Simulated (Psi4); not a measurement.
C$_{2}$H$_{5}$O, charge -1, singlet, at the geometry of the source list (a gas-phase anion, which may not be bound at this level); DSD-PBEP86/3-21G run with Psi4.

Psi4 was given this input:
```
memory 2 GB

molecule {
-1 1
C     1.12145800   -0.48206800    0.00000000
C    -0.04672300    0.47777600    0.00000000
O    -1.23680600   -0.30935500    0.00000000
H    -1.99334600    0.29984000    0.00000000
H    -0.00416600    1.12582200    0.88693300
H    -0.00416600    1.12582200   -0.88693300
H     1.08187600   -1.11892000    0.88588100
H     1.08187600   -1.11892000   -0.88588100
}

set {
  basis 3-21g
}

energy('dsd-pbep86')
print_variables()
```

Problem. Predict the main parts of the log of this Psi4 run.

Solution. 
```
   => Loading Basis Set <=

    Name: 3-21G
    Role: ORBITAL
    Keyword: BASIS

         ---------------------------------------------------------
                                   SCF
               by Justin Turney, Rob Parrish, Andy Simmonett
                          and Daniel G. A. Smith
                              RKS Reference
         ---------------------------------------------------------

  ==> Geometry <==

    Molecular point group: cs
    Full point group: Cs

    Geometry (in Angstrom), charge = -1, multiplicity = 1:

       Center              X                  Y                   Z               Mass
    ------------   -----------------  -----------------  -----------------  -----------------
         C            1.270732730169    -0.378068612858     0.000000000000    12.000000000000
         C            0.102551730169     0.581775387142     0.000000000000    12.000000000000
         O           -1.087531269831    -0.205355612858     0.000000000000    15.994914619570
         H           -1.844071269831     0.403839387142     0.000000000000     1.007825032230
         H            0.145108730169     1.229821387142     0.886933000000     1.007825032230
         H            0.145108730169     1.229821387142    -0.886933000000     1.007825032230
         H            1.231150730169    -1.014920612858     0.885881000000     1.007825032230
         H            1.231150730169    -1.014920612858    -0.885881000000     1.007825032230

  Running in cs symmetry.

  Rotational constants: A =      1.17571  B =      0.34627  C =      0.29738 [cm^-1]
  Rotational constants: A =  35246.79717  B =  10381.03996  C =   8915.37096 [MHz]
  Nuclear repulsion =   75.034058996990254

  Charge       = -1
  Multiplicity = 1
  Electrons    = 26
  Nalpha       = 13
  Nbeta        = 13

  ==> Algorithm <==

  SCF Algorithm Type is DF.
  DIIS enabled.
  MOM disabled.
  Fractional occupation disabled.
  Guess Type is SAD.
  Energy threshold   = 1.00e-06
  Density threshold  = 1.00e-06
  Integral threshold = 1.00e-12

  ==> Primary Basis <==

  Basis Set: 3-21G
    Blend: 3-21G
    Number of shells: 25
    Number of basis functions: 37
    Number of Cartesian functions: 37
    Spherical Harmonics?: false
    Max angular momentum: 1

  ==> DFT Potential <==

   => LibXC <=

    Version 7.1.2
    S. Lehtola, C. Steigemann, M. J. T. Oliveira, and M. A. L. Marques,  SoftwareX 7, 1–5 (2018) (10.1016/j.softx.2017.11.002)

   => Composite Functional: DSD-PBEP86 <=

    DSD-PBEP86 SCS Double Hybrid XC Functional (not dispersion corrected)

    S. Kozuch, J.M.L. Martin, J. Comp. Chem., 34, 2327-2344, 2013

    Deriv               =              1
    GGA                 =           TRUE
    Meta                =          FALSE

    Exchange Hybrid     =           TRUE
    MP2 Hybrid          =           TRUE

   => Exchange Functionals <=

    0.2800     XC_GGA_X_PBE

   => Exact (HF) Exchange <=

    0.7200               HF

   => Correlation Functionals <=

    0.4400     XC_GGA_C_P86

   => MP2 Correlation <=

    MP2 SCS Hybrid      =           TRUE
    MP2 OS Alpha        =       0.510000
    MP2 SS Alpha        =       0.360000

   => LibXC Density Thresholds  <==

    XC_GGA_C_P86:  1.00E-15
    XC_GGA_X_PBE:  1.00E-15

   => Molecular Quadrature <=

    Radial Scheme          =       TREUTLER
    Pruning Scheme         =           NONE
    Nuclear Scheme         =       TREUTLER

    Blocking Scheme        =         OCTREE
    BS radius alpha        =              1
    Pruning alpha          =              1
    Radial Points          =             75
    Spherical Points       =            302
    Total Points           =         171781
    Total Blocks           =           1360
    Max Points             =            256
    Max Functions          =             37
    Weights Tolerance      =       1.00E-15

   => Loading Basis Set <=

    Name: (3-21G AUX)
    Role: JKFIT
    Keyword: DF_BASIS_SCF

  ==> Integral Setup <==

  SCF_SUBTYPE=INCORE selected. In-core MEM_DF algorithm will be used.
  Using in-core AOs.

  ==> MemDFJK: Density-Fitted J/K Matrices <==

    J tasked:                   Yes
    K tasked:                   Yes
    wK tasked:                   No
    Algorithm:                 Core
    Schwarz Cutoff:           1E-12
    Mask sparsity (%):       0.1461
    Fitting Condition:        1E-10

   => Auxiliary Basis Set <=

  Basis Set: (3-21G AUX)
    Blend: DEF2-UNIVERSAL-JKFIT
    Number of shells: 105
    Number of basis functions: 371
    Number of Cartesian functions: 371
    Spherical Harmonics?: false
    Max angular momentum: 4

  Minimum eigenvalue in the overlap matrix is 1.7088967736E-02.
  Reciprocal condition number of the overlap matrix is 4.4732836673E-03.
    Using symmetric orthogonalization.

  ==> Pre-Iterations <==

  SCF Guess: Superposition of Atomic Densities via on-the-fly atomic UHF (no occupation information).

   -------------------------
    Irrep   Nso     Nmo
   -------------------------
     A'        27      27
     A"        10      10
   -------------------------
    Total      37      37
   -------------------------

  ==> Iterations <==

                           Total Energy        Delta E     RMS |[F,P]|

   @DF-RKS iter SAD:  -152.17416299680463   -1.52174e+02   0.00000e+00
   @DF-RKS iter   1:  -152.69127920654810   -5.17116e-01   2.06851e-02 DIIS/ADIIS
   @DF-RKS iter   2:  -152.81206400272313   -1.20785e-01   1.33355e-02 DIIS/ADIIS
   @DF-RKS iter   3:  -152.87739922986563   -6.53352e-02   1.04371e-03 DIIS/ADIIS
   @DF-RKS iter   4:  -152.87797234590411   -5.73116e-04   3.89787e-04 DIIS/ADIIS
   @DF-RKS iter   5:  -152.87803420228420   -6.18564e-05   6.85642e-05 DIIS
   @DF-RKS iter   6:  -152.87803837205360   -4.16977e-06   2.51918e-05 DIIS
   @DF-RKS iter   7:  -152.87803877260902   -4.00555e-07   7.38111e-06 DIIS
   @DF-RKS iter   8:  -152.87803885398333   -8.13743e-08   8.99592e-07 DIIS
  Energy and wave function converged.

  ==> Post-Iterations <==

   Electrons on quadrature grid:
      Ntotal   =   25.9999878449 ; deviation = -1.216e-05

    Orbital Energies [Eh]
    ---------------------

    Doubly Occupied:

[...]
      10Ap     0.056783

    Virtual:

[...]
    Final Occupation by Irrep:
             Ap   App
    DOCC [    10,    3 ]
    NA   [    10,    3 ]
    NB   [    10,    3 ]

  @DF-RKS Final Energy:  -152.87803885398333

   => Energetics <=

    Nuclear Repulsion Energy =             75.0340589969902538
    One-Electron Energy =                -362.8890246574205207
    Two-Electron Energy =                 141.1189608743922292
    DFT Exchange-Correlation Energy =      -6.1420340679452936
    Empirical Dispersion Energy =           0.0000000000000000
    VV10 Nonlocal Energy =                  0.0000000000000000
    Total Energy =                       -152.8780388539833268

Computation Completed

Properties will be evaluated at   0.000000,   0.000000,   0.000000 [a0]

Properties computed using the SCF density matrix

 Multipole Moments:

 ------------------------------------------------------------------------------------
     Multipole            Electronic (a.u.)      Nuclear  (a.u.)        Total (a.u.)
 ------------------------------------------------------------------------------------

 L = 1.  Multiply by 2.5417464519 to convert [e a0] to [Debye]
 Dipole X            :         -2.9074915            0.8464164           -2.0610751
 Dipole Y            :          0.0992207            0.7805262            0.8797469
 Dipole Z            :          0.0000000            0.0000000            0.0000000
 Magnitude           :                                                    2.2409786

 ------------------------------------------------------------------------------------

   => Loading Basis Set <=

    Name: (3-21G AUX)
    Role: RIFIT
    Keyword: DF_BASIS_MP2

	 --------------------------------------------------------
	                          DF-MP2
	      2nd-Order Density-Fitted Moller-Plesset Theory

	        Rob Parrish, Justin Turney, Andy Simmonett,
	           Ed Hohenstein, and C. David Sherrill
	 --------------------------------------------------------

   => Auxiliary Basis Set <=

  Basis Set: (3-21G AUX)
    Blend: DEF2-SVP-RI
    Number of shells: 78
    Number of basis functions: 214
    Number of Cartesian functions: 240
    Spherical Harmonics?: true
    Max angular momentum: 3

	 --------------------------------------------------------
	                 NBF =    37, NAUX =   214
	 --------------------------------------------------------
	   CLASS    FOCC     OCC    AOCC    AVIR     VIR    FVIR
	   PAIRS       0      13      13      24      24       0
	 --------------------------------------------------------

	-----------------------------------------------------------
	 ==================> DF-MP2 Energies <====================
	-----------------------------------------------------------
	 Reference Energy          =    -152.8780388539833268 [Eh]
	 Singles Energy            =      -0.0000000000000000 [Eh]
	 Same-Spin Energy          =      -0.0773552057497514 [Eh]
	 Opposite-Spin Energy      =      -0.2639461652869107 [Eh]
	 Correlation Energy        =      -0.3413013710366621 [Eh]
	 Total Energy              =    -153.2193402250199767 [Eh]
	-----------------------------------------------------------
	 ================> DF-SCS-MP2 Energies <==================
	-----------------------------------------------------------
	 SCS Same-Spin Scale       =       0.3600000000000000 [-]
	 SCS Opposite-Spin Scale   =       0.5100000000000000 [-]
	 SCS Same-Spin Energy      =      -0.0278478740699105 [Eh]
	 SCS Opposite-Spin Energy  =      -0.1346125442963244 [Eh]
	 SCS Correlation Energy    =      -0.3425204669275433 [Eh]
	 SCS Total Energy          =    -153.2205593209108656 [Eh]
	-----------------------------------------------------------

    DSD-PBEP86 Energy Summary
    -------------------------
    DFT Reference Energy                  =  -152.8780388539833268
    Scaled MP2 Correlation                =    -0.1624604183662350
    @Final double-hybrid DFT total energy =  -153.0404992723495639

  Variable Map:
  ----------------------------------------------------------------------------
[...]
  Array Variable Map:
  ----------------------------------------------------------------------------
[...]
[...]
```
